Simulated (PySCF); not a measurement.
# (CH3)2CHCH2F: NMR shifts at several levels of theory

Aim: compute the NMR shifts of (CH3)2CHCH2F (`CC(C)CF`) at several levels, and see how far they spread and what each costs.

Programs: PySCF 2.14.0, with density-fitted response routines of our own. Each step states its level of theory. These are calculated values for one molecule in the gas phase, unless marked as measured. Atoms are numbered from 0 throughout.

**Experimental background.**

From G. Saielli, R. Bini, A. Bagno, Computational 19F NMR. 2. Organic compounds, RSC Adv. 2014, ESI (exp. from Berger-Braun-Kalinowski 1994 and Everett 1995): 19F shift of F4 against CFCl3 (phase not stated) -220.3 ppm.

How close the calculation comes is told below.

**1. The starting structure**

14 atoms, charge 0, multiplicity 1; geometry from: MMFF94s. The atoms were then displaced at random by about 0.03 Å, so the start is not that level's minimum.

Bonds of the start (Å): C0–C1 1.45, C1–C2 1.56, C1–C3 1.62, C3–F4 1.40, C0–H5 1.11, C0–H6 1.12, C0–H7 1.14, C1–H8 1.17, C2–H9 1.03, C2–H10 1.09, C2–H11 1.14, C3–H12 0.98, C3–H13 1.08.

**2. Relaxing the molecule at PBE0-D3(BJ)/def2-SVP**

Job settings and geometry (Å):

```
{"job": {"xc": "PBE0", "basis": "def2-SVP", "d3": "d3bj", "grid": 1, "shake": 0.03, "kind": "geom"}, "charge": 0, "multiplicity": 1}
C     -0.263510     1.267520    -0.419940
C      0.047900     0.115210     0.400540
C     -1.120270    -0.912050     0.370570
C      1.466870    -0.477360    -0.112110
F      1.197280    -0.924260    -1.416110
H     -0.514160     1.083220    -1.484760
H      0.495870     2.094360    -0.410750
H     -1.192320     1.823000    -0.060060
H      0.215470     0.475200     1.499270
H     -1.272640    -1.271050    -0.587860
H     -2.011260    -0.485160     0.823020
H     -0.780060    -1.767240     1.035100
H      2.098600     0.275180    -0.115350
H      1.612820    -1.340380     0.521660
```

The run is started by

```console
OMP_NUM_THREADS=1 python probes_run.py task.json out
```

One launch serves the whole session: the jobs run in the order shown.

Output:

```text
step   0  E = -257.17680687  max force = 0.149426
step   1  E = -257.20593635  max force = 0.039580
step   2  E = -257.21275822  max force = 0.015871
step   3  E = -257.21375470  max force = 0.003219
step   4  E = -257.21385013  max force = 0.001020
step   5  E = -257.21391853  max force = 0.001773
step   6  E = -257.21396808  max force = 0.002007
step   7  E = -257.21399303  max force = 0.000993
step   8  E = -257.21399967  max force = 0.000153
optimisation converged
```

Run time: 38 s. Hardware: 1 thread of Arm Neoverse V1, shared host; peak memory 0.48 GiB.

Relaxation path:

```csv
step,energy from step 0 (eV),largest force component (eV/Å)
0,0.0000,7.6838
1,-0.7927,2.0353
2,-0.9783,0.8161
3,-1.0054,0.1655
4,-1.0080,0.0525
5,-1.0099,0.0912
6,-1.0112,0.1032
7,-1.0119,0.0511
8,-1.0121,0.0079
```

Close pairs (by a distance rule), those that changed most:

```csv
bond,before (Å),after (Å),change (Å)
C3–H12,0.983,1.104,+0.122
C1–C3,1.621,1.517,-0.104
C0–C1,1.448,1.525,+0.076
C2–H9,1.035,1.101,+0.066
C1–H8,1.168,1.106,-0.062
C0–H7,1.141,1.100,-0.040
C2–H11,1.135,1.101,-0.034
C1–C2,1.556,1.525,-0.031
```

The end geometry stands in the next job.

```csv
at the end point,value
point group (found at 0.08 Å tolerance),Cs
"rotational constants (GHz, main isotopes)","6.302, 4.011, 3.198"
dipole moment (D),1.64
```

**3. Shielding tensors: HF/pcSseg-1**

Job settings and geometry (Å):

```
{"job": {"kind": "nmr", "xc": "HF", "basis": "pcSseg-1", "pop": false}, "charge": 0, "multiplicity": 1}
C     -0.362753     1.285859    -0.569872
C     -0.095780     0.127797     0.385555
C     -0.990536    -1.069509     0.085065
C      1.368918    -0.267676     0.363690
F      1.733209    -0.701099    -0.891336
H     -0.102760     0.998853    -1.600318
H      0.234934     2.172811    -0.307119
H     -1.423869     1.576991    -0.555577
H     -0.297307     0.469092     1.418107
H     -0.780988    -1.460959    -0.922305
H     -2.054477    -0.791577     0.126973
H     -0.826099    -1.887716     0.803796
H      2.012091     0.590108     0.629012
H      1.566025    -1.086795     1.077553
```

Level: GIAO HF/pcSseg-1 NMR shielding, non-relativistic, gas phase.

Output:

```text
final grid: 104784 points
cycle   1  E = -256.0305217026  dE =  6.697e-01  |g| = 5.596e-01  |ddm| = 2.868e+00
cycle   2  E = -256.0958338506  dE = -6.531e-02  |g| = 3.037e-01  |ddm| = 4.923e-01
cycle   3  E = -256.1106615675  dE = -1.483e-02  |g| = 6.138e-02  |ddm| = 1.943e-01
cycle   4  E = -256.1117015853  dE = -1.040e-03  |g| = 1.126e-02  |ddm| = 5.711e-02
cycle   5  E = -256.1117379616  dE = -3.638e-05  |g| = 2.652e-03  |ddm| = 1.354e-02
cycle   6  E = -256.1117408224  dE = -2.861e-06  |g| = 8.015e-04  |ddm| = 3.731e-03
cycle   7  E = -256.1117411072  dE = -2.849e-07  |g| = 2.249e-04  |ddm| = 1.473e-03
cycle   8  E = -256.1117411334  dE = -2.620e-08  |g| = 6.141e-05  |ddm| = 4.113e-04
cycle   9  E = -256.1117411349  dE = -1.485e-09  |g| = 1.473e-05  |ddm| = 8.550e-05
cycle  10  E = -256.1117411350  dE = -8.464e-11  |g| = 3.154e-06  |ddm| = 2.183e-05
converged SCF energy = -256.1117411350

GIAO shielding tensors (ppm)
atom      isotropic    diamagn.    paramagn.     s11        s22        s33       span
  0 C      171.801     245.676     -73.875    153.443    170.920    191.039     37.596
  1 C      163.071     244.290     -81.219    155.637    161.680    171.896     16.259
  2 C      171.501     245.661     -74.160    152.763    170.802    190.938     38.175
  3 C      110.553     240.198    -129.645     83.115    101.731    146.811     63.696
  4 F      463.015     475.071     -12.056    425.190    477.960    485.895     60.705
  5 H       30.290      29.934       0.357     26.219     29.176     35.477      9.258
  6 H       30.666      29.961       0.705     26.238     27.699     38.062     11.824
  7 H       30.734      30.018       0.717     25.991     28.749     37.463     11.472
  8 H       30.813      31.839      -1.026     26.701     28.579     37.160     10.459
  9 H       30.301      29.935       0.366     26.290     29.119     35.493      9.203
 10 H       30.719      30.002       0.716     25.995     28.691     37.470     11.475
 11 H       30.668      29.961       0.706     26.228     27.745     38.029     11.801
 12 H       27.635      29.275      -1.641     23.474     27.172     32.258      8.784
 13 H       27.641      29.288      -1.648     23.501     27.184     32.237      8.736
```

Run time: 4 s. Hardware: 1 thread of Arm Neoverse V1, shared host; peak memory 0.64 GiB.

Shifts follow as δ = σ(reference) − σ, with reference shieldings (ppm) from runs at the same level and on the same kind of geometry: 1H TMS 31.69, 13C TMS 190.8, 19F CFCl3 246.4. The references are single molecules in the gas phase, so shifts against H2O, NH3, PH3, H3PO4 or CFCl3 are not on the usual liquid scales and can be off by tens of ppm. Atoms listed in one row are averaged.

```csv
atoms,environment,σ (ppm),δ (ppm),measured
C3,sp3 CH2 bonded to F,110.6,80.3,–
C1,sp3 CH,163.1,27.8,–
"C0, C2",methyl carbon,171.7,19.2,–
"H12, H13",hydrogen on an sp3 CH2 bonded to F,27.64,4.05,–
"H5, H6, H7, H9, H10, H11",hydrogen on a methyl carbon,30.56,1.12,–
H8,hydrogen on an sp3 CH,30.81,0.87,–
F4,fluorine on an sp3 carbon,463.0,-216.7,-220.3
```

Sources of the measured values: G. Saielli, R. Bini, A. Bagno, Computational 19F NMR. 2. Organic compounds, RSC Adv. 2014, ESI (exp. from Berger-Braun-Kalinowski 1994 and Everett 1995), against CFCl3.

**4. Shielding tensors: LDA/pcSseg-1**

The job, as its differences from that of step 3:

```diff
@@ -1,2 +1,2 @@
-{"job": {"kind": "nmr", "xc": "HF", "basis": "pcSseg-1", "pop": false}, "charge": 0, "multiplicity": 1}
+{"job": {"kind": "nmr", "xc": "LDA", "basis": "pcSseg-1", "pop": false}, "charge": 0, "multiplicity": 1}
 C     -0.362753     1.285859    -0.569872
```

With the program's defaults for keys left out, this is: GIAO LDA/pcSseg-1 NMR shielding, non-relativistic, gas phase.

Output:

```text
coarse grid: 11016 points
cycle   1  E = -255.3788569193  dE =  1.749e-01  |g| = 6.488e-01  |ddm| = 3.027e+00
cycle   2  E = -255.2160257911  dE =  1.628e-01  |g| = 1.084e+00  |ddm| = 1.508e+00
cycle   3  E = -255.4762954889  dE = -2.603e-01  |g| = 8.579e-02  |ddm| = 1.003e+00
cycle   4  E = -255.4773082797  dE = -1.013e-03  |g| = 4.440e-02  |ddm| = 8.703e-02
cycle   5  E = -255.4776624073  dE = -3.541e-04  |g| = 8.328e-03  |ddm| = 3.578e-02
cycle   6  E = -255.4776739259  dE = -1.152e-05  |g| = 3.445e-03  |ddm| = 8.822e-03
cycle   7  E = -255.4776763641  dE = -2.438e-06  |g| = 5.634e-04  |ddm| = 2.746e-03
final grid: 104784 points
cycle   8  E = -255.5245610216  dE = -4.576e-05  |g| = 5.167e-03  |ddm| = 2.754e-02
cycle   9  E = -255.5245491442  dE =  1.188e-05  |g| = 9.146e-03  |ddm| = 1.003e-02
cycle  10  E = -255.5245671135  dE = -1.797e-05  |g| = 8.739e-04  |ddm| = 6.680e-03
cycle  11  E = -255.5245672303  dE = -1.168e-07  |g| = 2.800e-04  |ddm| = 9.160e-04
cycle  12  E = -255.5245672437  dE = -1.338e-08  |g| = 3.762e-05  |ddm| = 2.349e-04
cycle  13  E = -255.5245672439  dE = -2.283e-10  |g| = 2.047e-05  |ddm| = 4.616e-05
converged SCF energy = -255.5245672439

GIAO shielding tensors (ppm)
atom      isotropic    diamagn.    paramagn.     s11        s22        s33       span
  0 C      161.372     247.908     -86.537    138.144    159.617    186.354     48.211
  1 C      146.174     247.063    -100.889    139.486    144.800    154.237     14.750
  2 C      160.969     247.904     -86.935    137.276    159.420    186.212     48.936
  3 C       84.596     242.579    -157.982     52.221     72.193    129.375     77.154
  4 F      431.334     473.770     -42.437    384.928    448.283    460.790     75.863
  5 H       29.431      29.645      -0.214     25.731     28.563     34.000      8.268
  6 H       29.891      29.329       0.562     25.793     26.931     36.949     11.156
  7 H       29.962      29.453       0.510     25.602     28.283     36.002     10.400
  8 H       29.343      31.109      -1.766     25.440     27.671     34.918      9.478
  9 H       29.442      29.644      -0.203     25.805     28.504     34.016      8.211
 10 H       29.940      29.435       0.504     25.601     28.216     36.003     10.402
 11 H       29.890      29.334       0.555     25.787     26.969     36.913     11.125
 12 H       26.216      28.714      -2.498     22.028     26.270     30.351      8.323
 13 H       26.221      28.727      -2.506     22.060     26.276     30.327      8.268
```

Wall time 12 s (1 thread of Arm Neoverse V1, shared host); peak memory 0.64 GiB.

Key values: δ C3 96.1, C1 34.5, C0 19.6, F4 -292.1, H12 4.61, H8 1.48 ppm (means over like atoms).

**5. Nuclear shieldings: PBE/pcSseg-1**

The job, as its differences from that of step 4:

```diff
@@ -1,2 +1,2 @@
-{"job": {"kind": "nmr", "xc": "LDA", "basis": "pcSseg-1", "pop": false}, "charge": 0, "multiplicity": 1}
+{"job": {"kind": "nmr", "xc": "PBE", "basis": "pcSseg-1", "pop": false}, "charge": 0, "multiplicity": 1}
 C     -0.362753     1.285859    -0.569872
```

With the program's defaults for keys left out, this is: GIAO PBE/pcSseg-1 NMR shielding, non-relativistic, gas phase.

Output:

```text
coarse grid: 11016 points
cycle   1  E = -257.1963335084  dE =  1.725e-01  |g| = 6.327e-01  |ddm| = 3.024e+00
cycle   2  E = -257.0536554923  dE =  1.427e-01  |g| = 1.045e+00  |ddm| = 1.479e+00
cycle   3  E = -257.2861377142  dE = -2.325e-01  |g| = 8.899e-02  |ddm| = 9.748e-01
cycle   4  E = -257.2872934138  dE = -1.156e-03  |g| = 4.367e-02  |ddm| = 8.997e-02
cycle   5  E = -257.2876501715  dE = -3.568e-04  |g| = 7.565e-03  |ddm| = 3.558e-02
cycle   6  E = -257.2876603403  dE = -1.017e-05  |g| = 3.143e-03  |ddm| = 8.323e-03
cycle   7  E = -257.2876624166  dE = -2.076e-06  |g| = 5.120e-04  |ddm| = 2.488e-03
final grid: 104784 points
cycle   8  E = -257.3383955611  dE = -3.176e-05  |g| = 1.464e-02  |ddm| = 3.476e-02
cycle   9  E = -257.3382999933  dE =  9.557e-05  |g| = 2.546e-02  |ddm| = 3.037e-02
cycle  10  E = -257.3384463737  dE = -1.464e-04  |g| = 2.342e-03  |ddm| = 1.969e-02
cycle  11  E = -257.3384472545  dE = -8.807e-07  |g| = 4.481e-04  |ddm| = 2.117e-03
cycle  12  E = -257.3384472893  dE = -3.483e-08  |g| = 7.759e-05  |ddm| = 4.062e-04
cycle  13  E = -257.3384472905  dE = -1.209e-09  |g| = 2.872e-05  |ddm| = 7.552e-05
cycle  14  E = -257.3384472907  dE = -1.747e-10  |g| = 5.532e-06  |ddm| = 2.375e-05
converged SCF energy = -257.3384472907

GIAO shielding tensors (ppm)
atom      isotropic    diamagn.    paramagn.     s11        s22        s33       span
  0 C      159.967     247.011     -87.044    138.575    158.048    183.278     44.703
  1 C      145.378     246.718    -101.340    139.274    143.823    153.038     13.764
  2 C      159.600     247.002     -87.402    137.775    157.872    183.154     45.379
  3 C       87.374     242.153    -154.779     55.956     75.624    130.543     74.587
  4 F      422.951     474.004     -51.053    387.344    436.103    445.405     58.062
  5 H       29.813      30.092      -0.279     26.242     28.956     34.240      7.998
  6 H       30.231      29.718       0.513     26.305     27.410     36.978     10.673
  7 H       30.318      29.832       0.486     26.117     28.712     36.125     10.009
  8 H       29.813      31.563      -1.750     26.086     28.144     35.210      9.124
  9 H       29.824      30.091      -0.267     26.316     28.897     34.260      7.944
 10 H       30.297      29.814       0.483     26.116     28.647     36.128     10.012
 11 H       30.229      29.721       0.508     26.297     27.450     36.942     10.645
 12 H       26.694      29.131      -2.437     22.594     26.715     30.772      8.178
 13 H       26.699      29.142      -2.443     22.625     26.721     30.750      8.125
```

It took 15 s on 1 thread of Arm Neoverse V1, shared host; peak memory 0.64 GiB.

In short: δ C3 92.7, C1 34.7, C0 20.2, F4 -278.2, H12 4.50, H8 1.38 ppm (means over like atoms).

**6. Shielding tensors: BLYP/pcSseg-1**

The job, as its differences from that of step 5:

```diff
@@ -1,2 +1,2 @@
-{"job": {"kind": "nmr", "xc": "PBE", "basis": "pcSseg-1", "pop": false}, "charge": 0, "multiplicity": 1}
+{"job": {"kind": "nmr", "xc": "BLYP", "basis": "pcSseg-1", "pop": false}, "charge": 0, "multiplicity": 1}
 C     -0.362753     1.285859    -0.569872
```

Level: GIAO BLYP/pcSseg-1 NMR shielding, non-relativistic, gas phase.

Output:

```text
coarse grid: 11016 points
cycle   1  E = -257.3952011160  dE =  1.716e-01  |g| = 6.745e-01  |ddm| = 3.042e+00
cycle   2  E = -257.2250253731  dE =  1.702e-01  |g| = 1.135e+00  |ddm| = 1.599e+00
cycle   3  E = -257.4943554424  dE = -2.693e-01  |g| = 9.923e-02  |ddm| = 1.079e+00
cycle   4  E = -257.4957231536  dE = -1.368e-03  |g| = 4.957e-02  |ddm| = 1.002e-01
cycle   5  E = -257.4961944390  dE = -4.713e-04  |g| = 8.763e-03  |ddm| = 4.177e-02
cycle   6  E = -257.4962081886  dE = -1.375e-05  |g| = 3.507e-03  |ddm| = 9.416e-03
cycle   7  E = -257.4962107851  dE = -2.596e-06  |g| = 5.832e-04  |ddm| = 2.708e-03
final grid: 104784 points
cycle   8  E = -257.5519998612  dE = -3.356e-05  |g| = 1.128e-02  |ddm| = 2.952e-02
cycle   9  E = -257.5519415242  dE =  5.834e-05  |g| = 2.031e-02  |ddm| = 2.243e-02
cycle  10  E = -257.5520275487  dE = -8.602e-05  |g| = 1.694e-03  |ddm| = 1.505e-02
cycle  11  E = -257.5520280285  dE = -4.798e-07  |g| = 3.461e-04  |ddm| = 1.575e-03
cycle  12  E = -257.5520280517  dE = -2.319e-08  |g| = 5.617e-05  |ddm| = 3.197e-04
cycle  13  E = -257.5520280522  dE = -5.498e-10  |g| = 2.757e-05  |ddm| = 5.787e-05
converged SCF energy = -257.5520280522

GIAO shielding tensors (ppm)
atom      isotropic    diamagn.    paramagn.     s11        s22        s33       span
  0 C      154.537     245.957     -91.420    132.856    152.486    178.269     45.413
  1 C      138.931     246.090    -107.159    132.602    137.151    147.041     14.440
  2 C      154.165     245.946     -91.781    132.040    152.312    178.143     46.103
  3 C       81.292     241.480    -160.188     49.900     69.498    124.479     74.579
  4 F      420.051     474.899     -54.849    386.371    432.878    440.902     54.530
  5 H       29.945      30.349      -0.404     26.535     29.159     34.142      7.607
  6 H       30.367      29.844       0.523     26.624     27.667     36.811     10.187
  7 H       30.456      29.958       0.498     26.437     28.955     35.976      9.539
  8 H       30.004      31.627      -1.623     26.445     28.466     35.101      8.656
  9 H       29.957      30.348      -0.390     26.609     29.099     34.164      7.555
 10 H       30.436      29.937       0.498     26.437     28.891     35.979      9.542
 11 H       30.366      29.846       0.519     26.614     27.707     36.776     10.161
 12 H       26.849      29.269      -2.420     22.833     26.931     30.782      7.949
 13 H       26.853      29.281      -2.427     22.864     26.935     30.761      7.898
```

It took 14 s on 1 thread of Arm Neoverse V1, shared host; peak memory 0.64 GiB.

This run: δ C3 94.0, C1 36.4, C0 21.0, F4 -274.6, H12 4.51, H8 1.36 ppm (means over like atoms).

[end of part 1 of 3]
